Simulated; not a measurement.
**C₂HSi+ (triplet): one geometry, many settings**

Aim: run C₂HSi+ (triplet) at one geometry under a spread of methods and options, and see what each costs and gives.

Method: the settings change from run to run; program: unnamed code, Gaussian basis.

17 further runs of the same task are left out: 6 that didn't finish, 11 set aside as unsound or not needed. Runs told in other sessions of the task aren't counted.

## (1) The geometry

The geometry is a PBE0/def2-TZVP stationary point (not a proven minimum) of the parent state, kept for this charge and spin.

4 atoms, charge 1, spin multiplicity 3.

Atoms are counted from 1 here; the program's logs count them from 0.

Bond lengths: C1–Si2 1.809 Å, Si2–C3 1.662 Å, C3–H4 1.076 Å. Angles: C1–Si2–C3 147.7°, Si2–C3–H4 159.6°.

## (2) CASCI(10,6)/STO-3G

in.yaml

```yaml
crystal:
  periodic: [false, false, false]
  atoms:
    - {symbol: C, position_ang: [-0.012455, -0.277117, 1.755797]}
    - {symbol: Si, position_ang: [-0.004451, 0.227208, 0.018184]}
    - {symbol: C, position_ang: [0.039031, -0.233056, -1.577710]}
    - {symbol: H, position_ang: [-0.192654, -0.251725, -2.628772]}
basis:
  gaussian: {orbitals: STO-3G, fitting: {mean_field: def2-universal-jkfit}}
total_charge: 1
magnetization: {spin_polarized: false, initial_magnetization: 2}
correlation: {active_space: {window: {electrons: 10, orbitals: 6}, fixed_orbitals: true, states: [{multiplicity: 3, weights: [1, 0.5, 1, 1]}], root: 0}}
output: {forces: true}
```

Run with:

```bash
$ dft run in.yaml --threads 1 --pin off --events-out ev --progress --plain --max-ram 2393MiB
```

The program printed:

```text
Functional definition: HF
  name "HF"
  cite "Fock, Z. Phys. 61, 126 (1930) doi:10.1007/BF01340294"
  parent pbe
  exchange = exact_x
  correlation = 0
296 factors; integrals over basis functions are off by at most 7.5e-3 eV
mean field evaluation 1: about -9804.9565 eV, gradient 1.6e1 eV
mean field evaluation 2: about -9805.1806 eV, gradient 1.7e1 eV
mean field evaluation 4: about -9806.7674 eV, gradient 1.3e0 eV
mean field evaluation 8: about -9806.7377 eV, gradient 5.9e-1 eV
mean field evaluation 16: about -9807.3078 eV, gradient 2.1e-6 eV
mean field evaluation 32: about -9802.8297 eV, gradient 1.3e1 eV
mean field evaluation 64: about -9803.3014 eV, gradient 5.7e0 eV
mean field evaluation 96: about -9806.7039 eV, gradient 9.7e-1 eV
mean field evaluation 128: about -9807.3078 eV, gradient 3.2e-2 eV
mean field -9807.30777800 eV, -360.4119132094 hartree, gradient 2.1e-6 eV, S^2 2.000000; 15 other end points of the search recorded, 0 dependent functions left out
reference -9807.30777800 eV, -360.4119132094 hartree; 14, 12 occupied and 6, 8 virtual orbitals, 296 factors
state -9807.30858882 eV, -360.4119430068 hartree
state -9805.41910822 eV, -360.3425058752 hartree
state -9804.61809722 eV, -360.3130692640 hartree
state -9802.26362188 eV, -360.2265438912 hartree
the calculation of the forces begins
Total energy: -9807.30858882 eV, -360.4119430068 hartree
Atom 0 at    -0.012455    -0.277117     1.755797 Å, force    -0.000955    -1.231398     3.557070 eV/Å
Atom 1 at    -0.004451     0.227208     0.018184 Å, force    -0.033773     1.336064    -4.141044 eV/Å
Atom 2 at     0.039031    -0.233056    -1.577710 Å, force     0.233211    -0.178483     1.251321 eV/Å
Atom 3 at    -0.192654    -0.251725    -2.628772 Å, force    -0.198483     0.073817    -0.667346 eV/Å
Dipole moment:    -0.040251     0.028914    -0.277136 e Å
```

It took 0.84 s on 1 thread of Arm Neoverse V1, shared host.

From the report: 36 determinants; active occupations (of the averaged states) 2.00, 2.00, 1.59, 1.54, 1.46, 1.40.

## (3) NEVPT4(SD)(4,3)/STO-3G

in.yaml

```yaml
crystal:
  periodic: [false, false, false]
  atoms:
    - {symbol: C, position_ang: [-0.012455, -0.277117, 1.755797]}
    - {symbol: Si, position_ang: [-0.004451, 0.227208, 0.018184]}
    - {symbol: C, position_ang: [0.039031, -0.233056, -1.577710]}
    - {symbol: H, position_ang: [-0.192654, -0.251725, -2.628772]}
basis:
  gaussian: {orbitals: STO-3G}
total_charge: 1
magnetization: {spin_polarized: false, initial_magnetization: 2}
correlation: {method: fic_nevpt4_sd, electrons: all, active_space: {window: {electrons: 4, orbitals: 3}}}
```

Launched as before.

The program printed:

```text
Functional definition: HF
  name "HF"
  cite "Fock, Z. Phys. 61, 126 (1930) doi:10.1007/BF01340294"
  parent pbe
  exchange = exact_x
  correlation = 0
234 factors; integrals over basis functions are off by at most 2.8e-5 eV
mean field evaluation 1: about -9804.9347 eV, gradient 1.6e1 eV
mean field evaluation 2: about -9804.9498 eV, gradient 1.6e1 eV
mean field evaluation 4: about -9806.5817 eV, gradient 4.1e0 eV
mean field evaluation 8: about -9806.8140 eV, gradient 7.6e-1 eV
mean field evaluation 16: about -9807.2941 eV, gradient 1.0e-2 eV
mean field evaluation 32: about -9806.7585 eV, gradient 2.0e0 eV
mean field evaluation 64: about -9806.7188 eV, gradient 6.9e-1 eV
mean field evaluation 96: about -9806.5683 eV, gradient 4.1e0 eV
mean field evaluation 128: about -9806.7011 eV, gradient 1.4e-3 eV
mean field evaluation 160: about -9806.7796 eV, gradient 1.5e0 eV
mean field -9807.29408541 eV, -360.4114100160 hartree, gradient 7.9e-6 eV, S^2 2.000000; 15 other end points of the search recorded, 0 dependent functions left out
reference -9807.29408541 eV, -360.4114100160 hartree; 14, 12 occupied and 6, 8 virtual orbitals, 234 factors
state -9807.29408541 eV, -360.4114100160 hartree
state -9807.29408541 eV, -360.4114100160 hartree; corrected -9811.96792957 eV, -360.5831706211 hartree
state -9806.41690630 eV, -360.3791742786 hartree
state -9806.41690630 eV, -360.3791742786 hartree; corrected -9811.26023406 eV, -360.5571632906 hartree
state -9807.29408541 eV, -360.4114100160 hartree; corrected -9811.96792957 eV, -360.5831706211 hartree
state -9806.74975270 eV, -360.3914061580 hartree
state -9806.74975270 eV, -360.3914061580 hartree; corrected -9811.09610912 eV, -360.5511318102 hartree
state -9807.29408541 eV, -360.4114100160 hartree; corrected -9811.96792957 eV, -360.5831706211 hartree
WARN: 1 active orbitals are nearly empty or full. The corrections depend on them more than the energy does, and are more stable in an active space without them
Total energy: -9811.96792957 eV, -360.5831706211 hartree
```

Wall time 1.2 s (1 thread of Arm Neoverse V1, shared host).

From the report: 9 determinants; active occupations 2.00, 1.00, 1.00. 

## (4) NEVPT4(SD)(4,4)/STO-3G

in.yaml: that of step 3 with these lines changed.

```diff
@@ -11,2 +11,3 @@
 magnetization: {spin_polarized: false, initial_magnetization: 2}
-correlation: {method: fic_nevpt4_sd, electrons: all, active_space: {window: {electrons: 4, orbitals: 3}}}
+correlation: {method: fic_nevpt4_sd, electrons: all, active_space: {window: {electrons: 4, orbitals: 4}}}
+accuracy: high
```

Same command.

The program printed:

```text
Functional definition: HF
  name "HF"
  cite "Fock, Z. Phys. 61, 126 (1930) doi:10.1007/BF01340294"
  parent pbe
  exchange = exact_x
  correlation = 0
351 factors; integrals over basis functions are off by at most 2.0e-8 eV
mean field evaluation 1: about -9804.9331 eV, gradient 1.6e1 eV
mean field evaluation 2: about -9804.9499 eV, gradient 1.6e1 eV
mean field evaluation 4: about -9806.5819 eV, gradient 4.1e0 eV
mean field evaluation 8: about -9806.8140 eV, gradient 7.6e-1 eV
mean field evaluation 16: about -9807.2940 eV, gradient 1.0e-2 eV
mean field evaluation 32: about -9807.2932 eV, gradient 4.3e-2 eV
mean field evaluation 64: about -9806.5642 eV, gradient 2.1e-1 eV
mean field evaluation 96: about -9807.2957 eV, gradient 1.9e-2 eV
mean field evaluation 128: about -9806.7008 eV, gradient 1.5e-1 eV
mean field evaluation 160: about -9806.7406 eV, gradient 3.0e-1 eV
mean field -9807.29402410 eV, -360.4114077631 hartree, gradient 1.8e-8 eV, S^2 2.000000; 15 other end points of the search recorded, 0 dependent functions left out
reference -9807.29402410 eV, -360.4114077631 hartree; 14, 12 occupied and 6, 8 virtual orbitals, 351 factors
state -9808.78620299 eV, -360.4662443258 hartree
state -9808.78620299 eV, -360.4662443258 hartree; corrected -9812.22165562 eV, -360.5924948812 hartree
Total energy: -9812.22165562 eV, -360.5924948812 hartree
```

Wall time 1.1 s (1 thread of Arm Neoverse V1, shared host).

From the report: 36 determinants; active occupations 1.75, 1.01, 0.99, 0.25.

## (5) MP2 on UHF/cc-pVDZ

in.yaml

```yaml
crystal:
  periodic: [false, false, false]
  atoms:
    - {symbol: C, position_ang: [-0.012455, -0.277117, 1.755797]}
    - {symbol: Si, position_ang: [-0.004451, 0.227208, 0.018184]}
    - {symbol: C, position_ang: [0.039031, -0.233056, -1.577710]}
    - {symbol: H, position_ang: [-0.192654, -0.251725, -2.628772]}
basis:
  gaussian: {orbitals: cc-pVDZ}
total_charge: 1
magnetization: {spin_polarized: true, initial_magnetization: 2}
correlation: {method: mp2, electrons: all}
scf: {lower_state_search: light}
output: {forces: true}
```

Same command.

The program printed:

```text
Functional definition: HF
  name "HF"
  cite "Fock, Z. Phys. 61, 126 (1930) doi:10.1007/BF01340294"
  parent pbe
  exchange = exact_x
  correlation = 0
495 factors; integrals over basis functions are off by at most 7.5e-4 eV
mean field evaluation 1: about -9915.7302 eV, gradient 2.7e1 eV
mean field evaluation 2: about -9915.7341 eV, gradient 2.7e1 eV
mean field evaluation 4: about -9921.3155 eV, gradient 4.8e0 eV
mean field evaluation 8: about -9922.1262 eV, gradient 1.0e0 eV
mean field evaluation 16: about -9923.4146 eV, gradient 2.8e-1 eV
mean field evaluation 32: about -9923.5216 eV, gradient 1.7e0 eV
mean field evaluation 64: about -9923.4588 eV, gradient 1.6e0 eV
mean field evaluation 96: about -9923.7507 eV, gradient 7.5e-2 eV
mean field evaluation 128: about -9920.1606 eV, gradient 9.0e0 eV
mean field evaluation 160: about -9921.2572 eV, gradient 5.4e0 eV
mean field evaluation 192: about -9922.0219 eV, gradient 5.2e-1 eV
mean field evaluation 224: about -9922.2021 eV, gradient 2.7e-6 eV
mean field -9923.75081849 eV, -364.6911160196 hartree, gradient 2.4e-6 eV, S^2 3.490586; 18 other end points of the search recorded, 0 dependent functions left out
reference -9923.75081849 eV, -364.6911160196 hartree; 14, 12 occupied and 37, 39 virtual orbitals, 495 factors
second order -5.68960147 eV of doubles, -0.00000000 eV of singles
the calculation of the forces begins
Total energy: -9929.44041996 eV, -364.9002050170 hartree
Atom 0 at    -0.012455    -0.277117     1.755797 Å, force     0.147831     0.037956    -1.016562 eV/Å
Atom 1 at    -0.004451     0.227208     0.018184 Å, force    -0.259987     0.980524     2.747854 eV/Å
Atom 2 at     0.039031    -0.233056    -1.577710 Å, force     0.115795    -1.370331    -1.088806 eV/Å
Atom 3 at    -0.192654    -0.251725    -2.628772 Å, force    -0.003640     0.351850    -0.642485 eV/Å
Dipole moment:    -0.015278     0.064447    -0.206068 e Å
```

Run time: 4.4 s. Hardware: 1 thread of Arm Neoverse V1, shared host.

From the report: ⟨S²⟩ of the determinant 3.491 (pure triplet: 2.00). The determinant of MP2 (⟨S²⟩ 3.49) is far from a pure spin state, so its energy mixes those of several spin states; that is harmless only where they are near-degenerate.

## (6) HF (UHF)/def2-SVP

in.yaml: that of step 5 with these lines changed.

```diff
@@ -8,7 +8,6 @@
 basis:
-  gaussian: {orbitals: cc-pVDZ}
+  gaussian: {orbitals: def2-SVP}
 total_charge: 1
 magnetization: {spin_polarized: true, initial_magnetization: 2}
-correlation: {method: mp2, electrons: all}
-scf: {lower_state_search: light}
-output: {forces: true}
+hamiltonian: {xc: hf}
+output: {orbitals: {seedname: orbitals}}
```

The command is unchanged.

The program printed:

```text
Functional definition: HF
  name "HF"
  cite "Fock, Z. Phys. 61, 126 (1930) doi:10.1007/BF01340294"
  parent pbe
  exchange = exact_x
  correlation = 0
509 factors; integrals over basis functions are off by at most 7.5e-4 eV
mean field evaluation 1: about -9910.4884 eV, gradient 2.9e1 eV
mean field evaluation 2: about -9910.4893 eV, gradient 2.9e1 eV
mean field evaluation 4: about -9916.5805 eV, gradient 5.3e0 eV
mean field evaluation 8: about -9917.5156 eV, gradient 1.1e0 eV
mean field evaluation 16: about -9918.4147 eV, gradient 5.5e0 eV
mean field evaluation 32: about -9918.9128 eV, gradient 2.9e-5 eV
mean field evaluation 64: about -9918.6749 eV, gradient 9.9e-1 eV
mean field evaluation 96: about -9919.2100 eV, gradient 6.6e-1 eV
mean field evaluation 128: about -9919.3532 eV, gradient 2.9e-6 eV
mean field evaluation 160: about -9917.4635 eV, gradient 9.4e-1 eV
mean field evaluation 192: about -9919.2591 eV, gradient 7.0e-1 eV
mean field evaluation 224: about -9916.5178 eV, gradient 3.4e0 eV
mean field evaluation 256: about -9915.6893 eV, gradient 3.8e0 eV
mean field evaluation 288: about -9917.0611 eV, gradient 2.6e0 eV
mean field evaluation 320: about -9913.6975 eV, gradient 8.8e0 eV
mean field evaluation 352: about -9916.9311 eV, gradient 2.8e0 eV
mean field evaluation 384: about -9919.2496 eV, gradient 3.1e-1 eV
mean field evaluation 416: about -9919.1780 eV, gradient 5.0e-1 eV
mean field evaluation 448: about -9917.6730 eV, gradient 1.3e0 eV
mean field evaluation 480: about -9918.8992 eV, gradient 4.4e-1 eV
mean field evaluation 512: about -9913.2332 eV, gradient 7.9e0 eV
mean field evaluation 544: about -9917.9115 eV, gradient 6.3e0 eV
mean field -9919.35317904 eV, -364.5295057508 hartree, gradient 2.9e-6 eV, S^2 3.500724; 9 other end points of the search recorded, 0 dependent functions left out
reference -9919.35317904 eV, -364.5295057508 hartree; 14, 12 occupied and 37, 39 virtual orbitals, 509 factors
Total energy: -9919.35317904 eV, -364.5295057508 hartree
```

Run time: 4.1 s. Hardware: 1 thread of Arm Neoverse V1, shared host.

From the report: ⟨S²⟩ of the determinant 3.501 (pure triplet: 2.00). The determinant of HF (⟨S²⟩ 3.50) is far from a pure spin state, so its energy mixes those of several spin states; that is harmless only where they are near-degenerate.

## (7) CCSD on UHF/6-31G*

in.yaml: that of step 6 with these lines changed.

```diff
@@ -8,6 +8,7 @@
 basis:
-  gaussian: {orbitals: def2-SVP}
+  gaussian: {orbitals: "6-31G*"}
 total_charge: 1
 magnetization: {spin_polarized: true, initial_magnetization: 2}
-hamiltonian: {xc: hf}
-output: {orbitals: {seedname: orbitals}}
+hamiltonian: {pseudopotentials: {relativity: none}}
+correlation: {method: ccsd, electrons: all}
+scf: {omitted_lower_state_checks: [cluster_reference]}
```

Launched as before.

The program printed:

```text
Functional definition: HF
  name "HF"
  cite "Fock, Z. Phys. 61, 126 (1930) doi:10.1007/BF01340294"
  parent pbe
  exchange = exact_x
  correlation = 0
these checks for a lower state are left out or cut short: cluster_reference
484 factors; integrals over basis functions are off by at most 9.5e-4 eV
mean field evaluation 1: about -9915.6591 eV, gradient 2.6e1 eV
mean field evaluation 2: about -9915.6948 eV, gradient 2.6e1 eV
mean field evaluation 4: about -9920.7420 eV, gradient 4.6e0 eV
mean field evaluation 8: about -9921.5074 eV, gradient 1.1e0 eV
mean field evaluation 16: about -9922.8069 eV, gradient 2.9e-1 eV
mean field evaluation 32: about -9919.7376 eV, gradient 1.6e1 eV
mean field evaluation 64: about -9922.6512 eV, gradient 6.0e-1 eV
mean field evaluation 96: about -9923.1865 eV, gradient 1.2e-1 eV
mean field evaluation 128: about -9918.1416 eV, gradient 1.5e1 eV
mean field evaluation 160: about -9919.8350 eV, gradient 6.0e0 eV
mean field evaluation 192: about -9922.8367 eV, gradient 5.9e-1 eV
mean field evaluation 224: about -9921.0082 eV, gradient 5.9e0 eV
mean field evaluation 256: about -9921.4154 eV, gradient 7.2e-1 eV
mean field evaluation 288: about -9921.2706 eV, gradient 7.2e-5 eV
mean field -9923.18663107 eV, -364.6703825145 hartree, gradient 2.0e-6 eV, S^2 3.498889; 18 other end points of the search recorded, 0 dependent functions left out
reference -9923.18663107 eV, -364.6703825145 hartree; 14, 12 occupied and 37, 39 virtual orbitals, 484 factors
second order -5.80227921 eV of doubles, -0.00000000 eV of singles
cycle   1  -6.51181264 eV  change   -7.1e-1 eV  update   1.0e-1
cycle   2  -6.94321653 eV  change   -4.3e-1 eV  update   5.7e-2
cycle   3  -7.12248863 eV  change   -1.8e-1 eV  update   4.2e-2
cycle   4  -7.20967061 eV  change   -8.7e-2 eV  update   2.6e-2
cycle   5  -7.24533649 eV  change   -3.6e-2 eV  update   1.5e-2
cycle   6  -7.28235450 eV  change   -3.7e-2 eV  update   8.6e-3
cycle   7  -7.29156245 eV  change   -9.2e-3 eV  update   4.8e-3
cycle   8  -7.29376813 eV  change   -2.2e-3 eV  update   2.8e-3
cycle   9  -7.29629225 eV  change   -2.5e-3 eV  update   1.9e-3
cycle  10  -7.29642294 eV  change   -1.3e-4 eV  update   1.3e-3
cycle  11  -7.29756688 eV  change   -1.1e-3 eV  update   9.7e-4
cycle  12  -7.29750484 eV  change    6.2e-5 eV  update   6.7e-4
cycle  13  -7.29767915 eV  change   -1.7e-4 eV  update   4.6e-4
cycle  14  -7.29733935 eV  change    3.4e-4 eV  update   2.9e-4
cycle  15  -7.29723802 eV  change    1.0e-4 eV  update   2.0e-4
cycle  16  -7.29721927 eV  change    1.9e-5 eV  update   1.6e-4
cycle  17  -7.29726012 eV  change   -4.1e-5 eV  update   1.4e-4
cycle  18  -7.29731767 eV  change   -5.8e-5 eV  update   1.1e-4
cycle  19  -7.29732904 eV  change   -1.1e-5 eV  update   9.3e-5
cycle  20  -7.29730414 eV  change    2.5e-5 eV  update   7.5e-5
cycle  21  -7.29727684 eV  change    2.7e-5 eV  update   5.8e-5
cycle  22  -7.29727301 eV  change    3.8e-6 eV  update   4.2e-5
cycle  23  -7.29727630 eV  change   -3.3e-6 eV  update   2.9e-5
WARN: the results are in doubt because among natural orbitals full CI differs from the method by -0.123 eV
Total energy: -9930.48390737 eV, -364.9385524723 hartree
In doubt: among natural orbitals full CI differs from the method by -0.123 eV
Checks for a lower state left out: cluster_reference
```

Run time: 10 s. Hardware: 1 thread of Arm Neoverse V1, shared host.

From the report: ⟨S²⟩ of the determinant 3.499 (pure triplet: 2.00); correlation -7.2973 eV; T1 0.048; largest double amplitude 0.08. The determinant of CCSD (⟨S²⟩ 3.50) is far from a pure spin state, so its energy mixes those of several spin states; that is harmless only where they are near-degenerate. The program marks this result as in doubt; its last lines say why.

[end of part 1 of 2]
